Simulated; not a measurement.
# B2+ (quartet): inputs that go wrong at distance B1–B2 = 1.281 Å

2 inputs are run for B2+ (quartet) as typed; the log has to tell whether the result can be used and what must change.

The runs use an electronic-structure code, Gaussian basis; the settings change from run to run.

29 further runs of the same task are left out: 8 for a known fault of the program, 15 that didn't finish, 6 set aside as unsound or not needed. Runs told in other sessions of the task aren't counted.

## (1) The geometry

The geometry derives from a PBE0/def2-TZVP stationary point (not a proven minimum). One bond is set to the value named and the two fragments are kept rigid.

2 atoms, charge 1, spin multiplicity 4.

Atoms are counted from 1 here; the program's logs count them from 0.

Bond lengths: B1–B2 1.281 Å.

As a file:

```xyz
2
charge 1, multiplicity 4
B     0.0000    0.0000    0.0000
B     0.0000    0.0000    1.2810
```

## (2) Input 1

Contents of in.yaml:

```yaml
crystal:
  periodic: [false, false, false]
  atoms:
    - {symbol: B, position_ang: [0.000000, 0.000000, 0.000000]}
    - {symbol: B, position_ang: [0.000000, 0.000000, 1.281000]}
basis:
  gaussian: {orbitals: cc-pVTZ-DK, point_charges: [{charge: -0.50, position_ang: [2.514, 0.767, -0.210]}]}
total_charge: 1
magnetization: {spin_polarized: false, initial_magnetization: 3}
correlation: {active_space: {ras: {orbitals: [1, 3, 54], electrons: 2, max_holes: 2, max_particles: 2}, fixed_orbitals: true}}
scf: {lower_state_search: off}
```

Command:

```console
$ dft run in.yaml --threads 1 --pin off --events-out ev --progress --plain --max-ram 2393MiB
```

Output:

```text
Functional definition: HF
  name "HF"
  cite "Fock, Z. Phys. 61, 126 (1930) doi:10.1007/BF01340294"
  parent pbe
  exchange = exact_x
  correlation = 0
these checks for a lower state are left out or cut short: stability, starts, cluster_reference, orbital_swaps, neighbouring_geometries, increment
356 factors; integrals over basis functions are off by at most 1.2e-3 eV
mean field evaluation 1: about -1328.5782 eV, gradient 1.1e1 eV
mean field evaluation 2: about -1328.5846 eV, gradient 1.1e1 eV
mean field evaluation 4: about -1328.9944 eV, gradient 1.9e0 eV
mean field evaluation 8: about -1328.8435 eV, gradient 1.8e0 eV
mean field evaluation 16: about -1329.7210 eV, gradient 2.2e-6 eV
mean field -1329.72101724 eV, -48.8663460663 hartree, gradient 2.0e-6 eV, S^2 3.750000; 0 other end points of the search recorded, 0 dependent functions left out
reference -1329.72101724 eV, -48.8663460663 hartree; 6, 3 occupied and 54, 57 virtual orbitals, 356 factors
Error: 2 electrons in 58 orbitals form no window around the highest filled level of the reference
```

It took 0.18 s on 1 thread of Arm Neoverse V1, shared host.

**Diagnosis.** The run stopped with an error. The electron count of the restricted space is wrong. To mend it, count the correlated electrons again.

## (3) Input 2

Contents of in.yaml:

```yaml
crystal:
  periodic: [false, false, false]
  atoms:
    - {symbol: B, position_ang: [0.000000, 0.000000, 0.000000]}
    - {symbol: B, position_ang: [0.000000, 0.000000, 1.281000]}
basis:
  gaussian: {orbitals: def2-SVP}
total_charge: 1
magnetization: {spin_polarized: false, initial_magnetization: 3}
correlation: {method: fic_mrcisd_q, electrons: outside_noble_gas, active_space: {window: {electrons: 5, orbitals: 5}, states: [{multiplicity: 4, irrep: T2g, weights: [1]}]}}
accuracy: high
scf: {lower_state_search: light}
```

The command is unchanged.

Output:

```text
Functional definition: HF
  name "HF"
  cite "Fock, Z. Phys. 61, 126 (1930) doi:10.1007/BF01340294"
  parent pbe
  exchange = exact_x
  correlation = 0
555 factors; integrals over basis functions are off by at most 2.7e-9 eV
mean field evaluation 1: about -1323.9908 eV, gradient 7.9e0 eV
mean field evaluation 2: about -1323.9976 eV, gradient 7.9e0 eV
mean field evaluation 4: about -1324.2570 eV, gradient 5.6e-1 eV
mean field evaluation 8: about -1324.2599 eV, gradient 6.1e-5 eV
mean field evaluation 16: about -1324.2599 eV, gradient 4.0e-6 eV
mean field evaluation 32: about -1324.4077 eV, gradient 7.2e-3 eV
mean field evaluation 64: about -1324.7502 eV, gradient 2.8e-2 eV
mean field evaluation 96: about -1324.7503 eV, gradient 3.2e-6 eV
mean field evaluation 128: about -1324.2599 eV, gradient 2.5e-2 eV
mean field -1324.75034762 eV, -48.6836773268 hartree, gradient 3.3e-9 eV, S^2 3.750000; 11 other end points of the search recorded, 0 dependent functions left out
reference -1324.75034762 eV, -48.6836773268 hartree; 6, 3 occupied and 22, 25 virtual orbitals, 555 factors
Error: the irrep T2g is not accepted for these orbitals, which take Ag, B3u, B2u, B1g, B1u, B2g, B3g, Au, or 1 to 8
```

Run time: 0.36 s. Hardware: 1 thread of Arm Neoverse V1, shared host.

What is wrong: The run stopped with an error. The symmetry label isn't among those of the (sub)group in which the program labels its orbitals. Cure: name an irrep that the log lists.

## (4) Summary

| input | level | ended | cause | time |
| --- | --- | --- | --- | --- |
| 1 | CISD/cc-pVTZ-DK | stopped by an error | the electron count of the restricted space is wrong | 0.18 s |
| 2 | MRCISD+Q(5,5)/def2-SVP | stopped by an error | the symmetry label isn't among those of the (sub)group in which the program labels its orbitals | 0.36 s |

2 stopped by an error.
